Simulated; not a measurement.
# SiH3O (doublet): correlated methods under varied settings at distance Si1–O2 = 3.000 Å, part 2 of 2

Gaussian basis; the settings change from run to run. Earlier steps stand in the parts before.

### Step 7. BCCD on UHF/cc-pVDZ

Input file in.yaml:

```yaml
crystal:
  periodic: [false, false, false]
  atoms:
    - {symbol: Si, position_ang: [0.011212, -0.000001, 0.988694]}
    - {symbol: O, position_ang: [-0.035884, 0.000003, -2.010936]}
    - {symbol: H, position_ang: [1.483421, -0.000114, 1.239100]}
    - {symbol: H, position_ang: [-0.613029, 1.217949, 1.565990]}
    - {symbol: H, position_ang: [-0.613217, -1.217855, 1.565990]}
basis:
  gaussian: {orbitals: cc-pVDZ}
magnetization: {spin_polarized: true, initial_magnetization: 1}
hamiltonian: {pseudopotentials: {relativity: none}}
correlation: {method: bccd, electrons: outside_noble_gas}
output: {forces: true}
```

Command:

```sh
dft run in.yaml --threads 1 --pin off --events-out ev --progress --plain --max-ram 2393MiB
```

The program printed:

```text
Functional definition: HF
  name "HF"
  cite "Fock, Z. Phys. 61, 126 (1930) doi:10.1007/BF01340294"
  parent pbe
  exchange = exact_x
  correlation = 0
442 factors; integrals over basis functions are off by at most 1.2e-3 eV
mean field evaluation 1: about -9937.9611 eV, gradient 2.1e1 eV
mean field evaluation 2: about -9937.9754 eV, gradient 2.1e1 eV
mean field evaluation 4: about -9941.3018 eV, gradient 3.3e0 eV
mean field evaluation 8: about -9941.1246 eV, gradient 1.5e0 eV
mean field evaluation 16: about -9943.5720 eV, gradient 2.1e-6 eV
mean field evaluation 32: about -9943.5720 eV, gradient 7.9e-5 eV
mean field evaluation 64: about -9941.1296 eV, gradient 1.3e-2 eV
mean field evaluation 96: about -9942.6257 eV, gradient 1.1e-3 eV
mean field evaluation 128: about -9942.2548 eV, gradient 8.2e-2 eV
mean field evaluation 160: about -9943.5674 eV, gradient 8.5e-2 eV
mean field evaluation 192: about -9943.5706 eV, gradient 5.1e-3 eV
mean field evaluation 224: about -9943.5407 eV, gradient 8.6e-1 eV
mean field evaluation 256: about -9942.2448 eV, gradient 6.2e-2 eV
mean field evaluation 288: about -9941.4131 eV, gradient 3.9e0 eV
mean field evaluation 320: about -9943.5674 eV, gradient 8.4e-7 eV
mean field evaluation 352: about -9942.6257 eV, gradient 1.7e-4 eV
mean field evaluation 384: about -9942.2088 eV, gradient 7.3e-2 eV
mean field evaluation 416: about -9942.2549 eV, gradient 3.8e-4 eV
mean field evaluation 448: about -9943.2504 eV, gradient 7.5e-1 eV
mean field evaluation 480: about -9942.1042 eV, gradient 2.9e0 eV
mean field evaluation 512: about -9942.1896 eV, gradient 1.1e-2 eV
mean field evaluation 544: about -9942.1733 eV, gradient 2.4e0 eV
mean field evaluation 576: about -9940.3186 eV, gradient 5.4e-1 eV
mean field evaluation 608: about -9936.7864 eV, gradient 2.2e1 eV
mean field evaluation 640: about -9943.5544 eV, gradient 5.8e-1 eV
mean field evaluation 672: about -9942.1697 eV, gradient 1.0e0 eV
mean field evaluation 704: about -9942.1896 eV, gradient 1.1e-2 eV
mean field evaluation 736: about -9942.2542 eV, gradient 5.2e-4 eV
mean field evaluation 768: about -9942.6250 eV, gradient 2.6e-2 eV
mean field evaluation 800: about -9939.8392 eV, gradient 6.9e-1 eV
mean field evaluation 832: about -9941.1229 eV, gradient 1.2e-3 eV
mean field evaluation 864: about -9940.0239 eV, gradient 1.9e0 eV
mean field evaluation 896: about -9937.1928 eV, gradient 3.3e-4 eV
mean field evaluation 928: about -9937.1014 eV, gradient 3.8e0 eV
mean field evaluation 960: about -9936.6168 eV, gradient 1.7e0 eV
mean field evaluation 992: about -9943.1959 eV, gradient 9.0e-1 eV
mean field evaluation 1024: about -9943.5673 eV, gradient 1.1e-2 eV
mean field evaluation 1056: about -9942.2545 eV, gradient 1.2e-2 eV
mean field evaluation 1088: about -9942.2545 eV, gradient 6.5e-2 eV
mean field evaluation 1120: about -9941.1229 eV, gradient 1.3e-3 eV
mean field evaluation 1152: about -9943.5720 eV, gradient 3.6e-4 eV
mean field evaluation 1184: about -9940.3290 eV, gradient 1.4e-2 eV
mean field evaluation 1216: about -9942.1815 eV, gradient 5.4e-1 eV
mean field evaluation 1248: about -9942.6954 eV, gradient 9.6e0 eV
mean field evaluation 1280: about -9942.8637 eV, gradient 5.7e0 eV
mean field evaluation 1312: about -9942.6217 eV, gradient 3.2e-3 eV
mean field evaluation 1344: about -9942.1856 eV, gradient 1.6e-2 eV
mean field evaluation 1376: about -9940.3295 eV, gradient 1.3e-1 eV
mean field evaluation 1408: about -9939.5570 eV, gradient 9.6e0 eV
mean field evaluation 1440: about -9941.0695 eV, gradient 3.0e0 eV
mean field evaluation 1472: about -9943.5673 eV, gradient 2.3e-2 eV
mean field evaluation 1504: about -9942.1963 eV, gradient 9.2e-2 eV
mean field evaluation 1536: about -9942.6217 eV, gradient 5.5e-4 eV
mean field evaluation 1568: about -9943.3731 eV, gradient 3.2e0 eV
mean field evaluation 1600: about -9941.1296 eV, gradient 3.7e-3 eV
mean field evaluation 1632: about -9942.6229 eV, gradient 5.3e-2 eV
mean field evaluation 1664: about -9940.0591 eV, gradient 3.7e0 eV
mean field evaluation 1696: about -9939.8302 eV, gradient 1.6e-1 eV
mean field evaluation 1728: about -9940.7334 eV, gradient 4.6e0 eV
mean field -9943.57196278 eV, -365.4195296371 hartree, gradient 2.6e-6 eV, S^2 1.674878; 26 other end points of the search recorded, 0 dependent functions left out
determinant -9943.57196278 eV, -365.4195296371 hartree, with singles and doubles -9950.23044824 eV, -365.6642244645 hartree
determinant -9943.56737863 eV, -365.4193611727 hartree, with singles and doubles -9950.22420553 eV, -365.6639950491 hartree
determinant -9943.22702536 eV, -365.4068534207 hartree, with singles and doubles -9949.77525888 eV, -365.6474965640 hartree
determinant -9942.62567023 eV, -365.3847540274 hartree, with singles and doubles -9949.58444463 eV, -365.6404842696 hartree
determinant -9942.62168791 eV, -365.3846076796 hartree, with singles and doubles -9949.57962144 eV, -365.6403070206 hartree
determinant -9942.25488747 eV, -365.3711280123 hartree, with singles and doubles -9949.06566829 eV, -365.6214195908 hartree
determinant -9942.25422940 eV, -365.3711038285 hartree, with singles and doubles -9949.06502651 eV, -365.6213960059 hartree
determinant -9942.18951953 eV, -365.3687257848 hartree, with singles and doubles -9949.00396134 eV, -365.6191519022 hartree
determinant -9942.18476946 eV, -365.3685512226 hartree, with singles and doubles -9949.00178035 eV, -365.6190717521 hartree
determinant -9941.12286308 eV, -365.3295268832 hartree, with singles and doubles -9949.85533031 eV, -365.6504391349 hartree
determinant -9940.32915095 eV, -365.3003585005 hartree, with singles and doubles -9947.89466665 eV, -365.5783860743 hartree
determinant -9943.57196278 eV, -365.4195296371 hartree, with singles and doubles -9950.25779252 eV, -365.6652293482 hartree
determinant -9943.56737863 eV, -365.4193611727 hartree, with singles and doubles -9950.25129469 eV, -365.6649905573 hartree
determinant -9943.22702536 eV, -365.4068534207 hartree, with singles and doubles -9949.77660632 eV, -365.6475460814 hartree
determinant -9941.12286308 eV, -365.3295268832 hartree, with singles and doubles -9950.01867732 eV, -365.6564420265 hartree
6 core orbitals not correlated: weight in the atoms' cores, before any rotation towards them, 1.000 or more for the frozen orbitals, at most 0.000 for the correlated occupied ones
reference -9943.57196278 eV, -365.4195296371 hartree; 7, 6 occupied and 34, 35 virtual orbitals, 442 factors
second order -5.46312336 eV of doubles, -0.00000000 eV of singles
cycle   1  -6.67873149 eV  change    7.1e-3 eV  update   1.8e-2
cycle   2  -6.67587888 eV  change    2.9e-3 eV  update   4.8e-3
cycle   3  -6.67105173 eV  change    4.8e-3 eV  update   3.5e-3
cycle   4  -6.66975934 eV  change    1.3e-3 eV  update   1.9e-3
cycle   5  -6.67015964 eV  change   -4.0e-4 eV  update   1.1e-3
cycle   6  -6.67011577 eV  change    4.4e-5 eV  update   7.2e-4
cycle   7  -6.67026581 eV  change   -1.5e-4 eV  update   4.5e-4
cycle   8  -6.67071671 eV  change   -4.5e-4 eV  update   3.6e-4
cycle   9  -6.67110247 eV  change   -3.9e-4 eV  update   2.5e-4
cycle  10  -6.67119693 eV  change   -9.4e-5 eV  update   1.5e-4
cycle  11  -6.67122266 eV  change   -2.6e-5 eV  update   1.0e-4
cycle  12  -6.67126835 eV  change   -4.6e-5 eV  update   7.1e-5
cycle  13  -6.67131366 eV  change   -4.5e-5 eV  update   4.4e-5
cycle  14  -6.67131762 eV  change   -4.0e-6 eV  update   2.3e-5
cycle  15  -6.67131997 eV  change   -2.4e-6 eV  update   1.1e-5
cycle  16  -6.67132298 eV  change   -3.0e-6 eV  update   4.4e-6
cycle  17  -6.67132433 eV  change   -1.3e-6 eV  update   1.8e-6
cycle  18  -6.67132476 eV  change   -4.3e-7 eV  update   8.0e-7
cycle  19  -6.67132445 eV  change    3.1e-7 eV  update   3.9e-7
cycle  20  -6.67132427 eV  change    1.8e-7 eV  update   1.8e-7
cycle  21  -6.67132421 eV  change    6.4e-8 eV  update   1.1e-7
cycle  22  -6.67132412 eV  change    8.4e-8 eV  update   7.4e-8
cycle  23  -6.67132412 eV  change    4.5e-9 eV  update   5.9e-8
cycle  24  -6.67132413 eV  change   -8.5e-9 eV  update   4.7e-8
cycle  25  -6.67132416 eV  change   -3.7e-8 eV  update   3.8e-8
cycle  26  -6.67132415 eV  change    1.2e-8 eV  update   3.2e-8
cycle  27  -6.67132414 eV  change    1.1e-8 eV  update   2.5e-8
cycle  28  -6.67132415 eV  change   -1.1e-8 eV  update   2.2e-8
cycle  29  -6.67132414 eV  change    5.9e-9 eV  update   1.9e-8
cycle  30  -6.67132414 eV  change    1.2e-9 eV  update   1.6e-8
cycle  31  -6.67132412 eV  change    1.9e-8 eV  update   1.4e-8
cycle  32  -6.67132409 eV  change    3.8e-8 eV  update   1.5e-8
cycle   1  -6.67132404 eV  update   7.2e-8
cycle   2  -6.67132402 eV  change    2.4e-8 eV  update   3.7e-8
cycle   3  -6.67132399 eV  change    2.1e-8 eV  update   2.9e-8
cycle   4  -6.67132397 eV  change    2.5e-8 eV  update   2.5e-8
cycle   5  -6.67132395 eV  change    2.3e-8 eV  update   2.0e-8
cycle   6  -6.67132394 eV  change    5.2e-9 eV  update   1.3e-8
cycle   7  -6.67132394 eV  change  -6.7e-10 eV  update   7.5e-9
cycle   8  -6.67132394 eV  change    1.1e-9 eV  update   4.1e-9
cycle   9  -6.67132394 eV  change    1.1e-9 eV  update   2.6e-9
cycle  10  -6.67132394 eV  change   8.6e-10 eV  update   1.7e-9
the calculation of the forces begins
Total energy: -9950.24328672 eV, -365.6646962699 hartree
Atom 0 at     0.011212    -0.000001     0.988694 Å, force     0.197205    -0.000015    -0.502193 eV/Å
Atom 1 at    -0.035884     0.000003    -2.010936 Å, force    -0.011664     0.000001     0.829348 eV/Å
Atom 2 at     1.483421    -0.000114     1.239100 Å, force    -0.051927     0.000004    -0.105098 eV/Å
Atom 3 at    -0.613029     1.217949     1.565990 Å, force    -0.066798     0.106765    -0.111028 eV/Å
Atom 4 at    -0.613217    -1.217855     1.565990 Å, force    -0.066815    -0.106755    -0.111028 eV/Å
Dipole moment:    -0.008279     0.000001     0.196030 e Å
```

Wall time 28 s (1 thread of Arm Neoverse V1, shared host).

From the report: ⟨S²⟩ of the determinant 1.675 (pure doublet: 0.75); correlation -6.6713 eV; largest double amplitude 0.12. The determinant is far from a pure spin state, so its energy mixes those of several spin states (harmless only where they are near-degenerate, as at dissociation).

### Step 8. The runs in one table

 † marks a result that the program doubts.

```tsv
level	correlated	functions	energy (eV)	time
MP2 on UHF/STO-3G	outside noble gas	17	-9826.3802	0.39 s
MP2 on UHF/cc-pVDZ (relativity set)	all	47	-9965.3553	4.5 s
CISD/cc-pVDZ	outside noble gas	47	-9948.8415	7.5 s
HF/STO-3G		17	-9825.4157	0.24 s
CCSD/cc-pVDZ (on B3LYP orbitals) †	outside noble gas	47	-9949.9907	8 s
BCCD on UHF/cc-pVDZ	outside noble gas	47	-9950.2433	28 s
```

### Step 9. Summary of results

This closing draws on all 2 parts.

| quantity | value |
| --- | --- |
| runs | 6 |
| quickest | HF/STO-3G, 0.24 s |
| slowest | BCCD on UHF/cc-pVDZ, 28 s |

**Reading.** Total energies in different bases, with other cores or another treatment of relativity can't be set against each other. BCCD on UHF/cc-pVDZ took 117 times as long as HF/STO-3G; the jobs differ in more than the method.
